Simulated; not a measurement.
AlCo (CsCl type, space group No. 221), r²SCAN in a plane-wave PAW code, all energies at zero smearing, with the estimated change up to a 700 eV cutoff added, with one set of potentials and settings (totals compare only within such a set). Cell of 2 atoms (1 Co, 1 Al): -5673.028 eV.

```tsv
element	reference phase	E (eV/atom)
Co	Fm-3m, 1 atoms in the cell, spin-polarised	-5131.5563
Al	Fm-3m, 1 atoms in the cell	-540.4106
```

Formation energy per atom, worked out: (-5673.028 − 1×(-5131.5563) − 1×(-540.4106))/2 = -0.530 eV/atom (-51 kJ per mol of atoms), at 0 K, without zero-point energy or fitted corrections.

Measured, for comparison: ΔH_f (eV/atom) -0.54 [room temperature; 298 K; as given in Amanda Wang, Ryan Kingsbury, Matthew McDermott et al., Scientific Reports (2021), doi:10.1038/s41598-021-94550-5] against -0.53. The calculation is for a static lattice.

Space group Pm-3m (CsCl type). The r²SCAN relaxation kept the symmetry of its start. Spin order of the final state: ferromagnetic, the only order run, not a proven ground state. The cell computed holds one magnetic atom, so no antiferromagnetic order was within reach. Other orbital occupations within this spin state were not tried. The references are the lowest solids computed at this level, not always the standard phases.

Potentials: the earlier of the program's two PAW sets. The files were generated under PBE; for other functionals the program regenerates the frozen cores, and for LDA and PBEsol the local potential too.
